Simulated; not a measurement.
With plane-wave PAW LDA, Ir in the fcc (Cu type) structure (Fm-3m) relaxes to a = 3.811 Å. Ir has 12 nearest neighbours from 2.69 Å (cuboctahedral).

Electronic character: metallic (no gap).

Measured, for comparison: a (Å) 3.831 [static lattice; 0 K; as given in Daniel Mejia-Rodriguez, S. B. Trickey, Physical review. B. (2018), arXiv:1807.09216] against 3.811. The calculation is for a static lattice.

Symmetry was held in the LDA relaxation. The run is not spin-polarised. Scalar-relativistic: spin–orbit coupling is off unless named, which matters more the heavier the elements.

Potentials: the later of the program's two PAW sets.
